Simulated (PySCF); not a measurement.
# [AlH4]− (SMILES [H][Al-]([H])([H])[H]) at 6 levels

Wanted: a comparison of 6 runs (B3LYP/STO-3G, PBE/STO-3G, r2SCAN/STO-3G, MP2/STO-3G, BCCD(T)/STO-3G, CCSD(T)/STO-3G) of [AlH4]−. Input form: a Python script.

The calculation is run with PySCF 2.14.0.

12 further runs of the same task are left out: 1 that didn't finish, 11 set aside as unsound or not needed.

### 1 The molecule

[AlH4]−: 5 atoms, total charge -1, spin state singlet. SMILES: `[H][Al-]([H])([H])[H]`. The Al1–H3 distance was set to 3.582 Å, away from the relaxed value. At this shape a bond of the SMILES string is far longer than usual.

Bond lengths: Al1–H2 1.627 Å, Al1–H4 1.628 Å, Al1–H5 1.628 Å. Angles: H2–Al1–H4 109.4°, H2–Al1–H5 109.6°, H4–Al1–H5 109.6°.

### 2 The energy at B3LYP/STO-3G (run 1)

job.py reads:

```python
from pyscf import gto, dft

mol = gto.Mole()
mol.atom = '''
Al    -3.475592    -0.033970     1.253686
H     -3.448550    -0.068438     4.328421
H      2.891357     0.024566    -1.044792
H     -4.935330     2.489193     0.270783
H     -4.923292    -2.539066     0.206702
'''
mol.unit = 'bohr'
mol.max_memory = 1860
mol.basis = 'sto-3g'
mol.verbose = 3
mol.charge = -1
mol.spin = 0
mol.build()

calc0 = dft.RKS(mol)
calc0.xc = 'b3lyp'
calc0.conv_tol = 1e-10
calc0.grids.level = 5
calc0.kernel()
if not calc0.converged:
    calc0 = calc0.newton().run(calc0.mo_coeff, calc0.mo_occ)

etot = calc0.e_tot
print('E = %.10f Eh' % etot)
```

Run with:

```bash
$ OMP_NUM_THREADS=1 python job.py
```

Output:

```text
converged SCF energy = -241.553056380912
E = -241.5530563809 Eh
```

Wall time 3.9 s (1 thread of Arm Neoverse V2, shared host); peak memory 0.17 GiB.

### 3 The energy at PBE/STO-3G (run 2)

input.py reads:

```python
from pyscf import gto, dft

mol = gto.Mole()
mol.atom = [
    ('Al', (-1.839204, -0.017976, 0.663422)),
    ('H', (-1.824894, -0.036216, 2.290502)),
    ('H', (1.530040, 0.013000, -0.552880)),
    ('H', (-2.611664, 1.317224, 0.143292)),
    ('H', (-2.605294, -1.343616, 0.109382)),
]
mol.verbose = 4
mol.charge = -1
mol.basis = 'sto-3g'
mol.max_memory = 1860
mol.build()

calc0 = dft.RKS(mol, xc='pbe')
calc0.conv_tol = 1e-10
calc0.grids.level = 5
calc0.kernel()
if not calc0.converged:
    calc0 = calc0.newton().run(calc0.mo_coeff, calc0.mo_occ)

e_final = calc0.e_tot
print(f'total energy: {e_final:.8f} hartree')
```

Run with:

```bash
$ OMP_NUM_THREADS=1 python input.py
```

Output:

```text
PySCF version 2.14.0

[INPUT] num. atoms = 5
[INPUT] num. electrons = 18
[INPUT] charge = -1
[INPUT] spin (= nelec alpha-beta = 2S) = 0
[INPUT] symmetry False subgroup None
[INPUT] Mole.unit = angstrom
[INPUT] Symbol           X                Y                Z      unit          X                Y                Z       unit  Magmom
[INPUT]  1 Al    -1.839204000000  -0.017976000000   0.663422000000 AA   -3.475591847205  -0.033969716815   1.253685885011 Bohr   0.0
[INPUT]  2 H     -1.824894000000  -0.036216000000   2.290502000000 AA   -3.448549866362  -0.068438321327   4.328421467769 Bohr   0.0
[INPUT]  3 H      1.530040000000   0.013000000000  -0.552880000000 AA    2.891356559630   0.024566439619  -1.044791779750 Bohr   0.0
[INPUT]  4 H     -2.611664000000   1.317224000000   0.143292000000 AA   -4.935329689386   2.489192604704   0.270782635841 Bohr   0.0
[INPUT]  5 H     -2.605294000000  -1.343616000000   0.109382000000 AA   -4.923292133973  -2.539066256584   0.206702022957 Bohr   0.0

[... 83 lines left out ...]
SCF not converged.
SCF energy = -241.382118397245
[... 25 lines left out ...]
becke partition: Becke, JCP 88, 2547 (1988); DOI:10.1063/1.454033
pruning grids: <function nwchem_prune>
grids dens level: 5
symmetrized grids: False
atomic radii adjust function: <function treutler_atomic_radii_adjust>
small_rho_cutoff = 0
******** <class 'pyscf.dft.rks.RKS'> Newton solver flags ********
SCF tol = 1e-10
conv_tol_grad = None
max. SCF cycles = 50
direct_scf = True
direct_scf_tol = 1e-13
max_cycle_inner = 12
max_stepsize = 0.05
ah_start_tol = 1e+09
ah_level_shift = 0
ah_conv_tol = 1e-12
ah_lindep = 1e-14
ah_start_cycle = 1
ah_max_cycle = 40
ah_grad_trust_region = 2.5
kf_interval = 4
kf_trust_region = 5
canonicalization = True
Set conv_tol_grad to 1e-05
  HOMO = 0.255903721085532  LUMO = 0.289765973874801  gap/eV = 0.92144
Initial guess E= -241.382118397245  |g|= 0.000127028
macro= 0  E= -241.382118409892  delta_E= -1.26469e-08  |g|= 0.000127028  1 KF 4 JK
macro= 1  E= -241.382118409892  delta_E= -1.7053e-13  |g|= 2.51489e-06  1 KF 2 JK
Canonicalize SCF orbitals
macro X = 2  E=-241.382118409892  |g|= 2.51489e-06  total 3 KF 9 JK
converged SCF energy = -241.382118409892
total energy: -241.38211841 hartree
```

Wall time 3.6 s (1 thread of Arm Neoverse V2, shared host); peak memory 0.2 GiB.

Runs 3 to 4 aren't shown in full; the table further down has their settings and results.

### 4 A single-point energy at BCCD(T)/STO-3G (run 5)

job.py reads:

```python
from pyscf import gto, scf, cc
from pyscf.cc.bccd import bccd_kernel_

mol = gto.M(
    atom='''
Al      -1.839204      -0.017976       0.663422
H       -1.824894      -0.036216       2.290502
H        1.530040       0.013000      -0.552880
H       -2.611664       1.317224       0.143292
H       -2.605294      -1.343616       0.109382
''',
    charge=-1,
    max_memory=1860,
    basis='sto-3g',
    verbose=3,
    spin=0,
)

mf = scf.RHF(mol)
mf.conv_tol = 1e-10
mf.kernel()
if not mf.converged:
    mf = mf.newton().run(mf.mo_coeff, mf.mo_occ)

mycc = cc.CCSD(mf, frozen=5).run()
mycc = bccd_kernel_(mycc, diis=True)
e_t = mycc.ccsd_t()
e_final = mycc.e_tot + e_t
print('E(%s) = %.9f' % ('BCCD(T)', e_final))
```

Run with:

```bash
$ OMP_NUM_THREADS=1 python job.py
```

Output:

```text
converged SCF energy = -240.881033589888
E(CCSD) = -240.9779277746887  E_corr = -0.09689418480107763
BCCD loop starts.

[... 41 lines left out ...]
CCSD converged
[... 32 lines left out ...]
CCSD converged
[... 24 lines left out ...]
CCSD converged
[... 22 lines left out ...]
CCSD converged
[... 3 lines left out ...]
******** <class 'pyscf.cc.ccsd.CCSD'> ********
CC2 = 0
CCSD nocc = 4, nmo = 8
frozen orbitals 5
max_cycle = 50
direct = 0
conv_tol = 1e-07
conv_tol_normt = 1e-05
diis_space = 6
diis_start_cycle = 0
diis_start_energy_diff = 1e+09
Init E_corr(CCSD) = -0.16819857850349
cycle = 1  E_corr(CCSD) = -0.16820748308145  dE = -8.90457796e-06  norm(t1,t2) = 2.70615e-05
cycle = 2  E_corr(CCSD) = -0.168195721781856  dE = 1.17612996e-05  norm(t1,t2) = 3.46085e-05
cycle = 3  E_corr(CCSD) = -0.168202400871965  dE = -6.67909011e-06  norm(t1,t2) = 4.65027e-05
cycle = 4  E_corr(CCSD) = -0.16820225446603  dE = 1.46405936e-07  norm(t1,t2) = 1.36272e-06
cycle = 5  E_corr(CCSD) = -0.168202148358276  dE = 1.06107754e-07  norm(t1,t2) = 8.80012e-07
cycle = 6  E_corr(CCSD) = -0.168202059434379  dE = 8.89238973e-08  norm(t1,t2) = 5.32706e-07
CCSD converged
E(CCSD) = -240.9777503766642  E_corr = -0.1682020594343789
BCC iter:    4  E:    -240.977750376664  dE:    2.965e-07  |t1|:    4.074e-06
CCSD(T) correction = -0.00377564411928583
E(BCCD(T)) = -240.981526021
```

Run time: 1 s. Hardware: 1 thread of Arm Neoverse V2, shared host; peak memory 0.1 GiB.

### 5 A single-point energy at CCSD(T)/STO-3G (run 6)

run.py reads:

```python
from pyscf import gto, cc

mol = gto.M(
    atom='''
Al    -3.475592    -0.033970     1.253686
H     -3.448550    -0.068438     4.328421
H      2.891357     0.024566    -1.044792
H     -4.935330     2.489193     0.270783
H     -4.923292    -2.539066     0.206702
''',
    unit='bohr',
    verbose=3,
    basis='sto-3g',
    charge=-1,
    spin=0,
    max_memory=1860,
)

mf = mol.RHF()
mf.conv_tol = 1e-10
mf.kernel()
if not mf.converged:
    mf = mf.newton().run(mf.mo_coeff, mf.mo_occ)

mycc = cc.CCSD(mf, frozen=5)
mycc.kernel()
e_t = mycc.ccsd_t()
e_final = mycc.e_tot + e_t
print('Final energy', e_final)
```

Run with:

```bash
$ OMP_NUM_THREADS=1 python run.py
```

Output:

```text
converged SCF energy = -240.881033600466
E(CCSD) = -240.9779277767442  E_corr = -0.09689417627857944
CCSD(T) correction = -0.0136311750679729
Final energy -240.99155895181218
```

It took 0.68 s on 1 thread of Arm Neoverse V2, shared host; peak memory 0.12 GiB.

### 6 The series

| run | level | integration grid | frozen core orbitals | energy (Eh) | HOMO energy (eV) | LUMO energy (eV) | HOMO–LUMO gap (eV) | wall time |
| --- | --- | --- | --- | --- | --- | --- | --- | --- |
| 1 | B3LYP/STO-3G | 5 | – | -241.553056 | 6.34 | 8.22 | 1.89 | 3.9 s |
| 2 | PBE/STO-3G | 5 | – | -241.382118 | 6.97 | 7.88 | 0.92 | 3.6 s |
| 3 | r2SCAN/STO-3G | 5 | – | -241.506224 | 6.84 | 7.83 | 0.98 | 8.1 s |
| 4 | MP2/STO-3G | – | 5 | -240.938351 | 5.20 | 11.27 | 6.06 | 0.6 s |
| 5 | BCCD(T)/STO-3G | – | 5 | -240.981526 | – | – | – | 1 s |
| 6 | CCSD(T)/STO-3G | – | 5 | -240.991559 | 5.20 | 11.27 | 6.06 | 0.68 s |

### 7 Results

| quantity | value |
| --- | --- |
| run 6: total energy | -240.99156 Eh |
| run 6: HOMO energy (Hartree–Fock orbitals) | 5.20 eV |
| run 6: LUMO energy (Hartree–Fock orbitals) | 11.27 eV |
| run 6: HOMO–LUMO gap (to an unbound level, set by the basis) | 6.06 eV |
| run 6: correlation energy (5 core orbitals frozen) | -110.5 mEh |
| run 6: (T) correction | -13.63 mEh |
| run 6: T1 diagnostic | 0.195 |

What this shows: Over runs 1, 2, 3 the HOMO–LUMO gap runs from 0.92 eV (PBE/STO-3G) to 1.89 eV (B3LYP/STO-3G). The empty levels of an anion lie above zero and hang on the basis. Totals of different functionals can't be ranked against each other. In runs 1, 2, 3, 4, 6 the HOMO lies above zero, so the outermost electron may be held by the basis alone. In run 6 the T1 diagnostic is large, so a single reference may not serve. In runs 1, 2, 3, 4, 5, 6 the basis is minimal, so the values are rough. All runs together took 18 s, the longest 8.1 s.
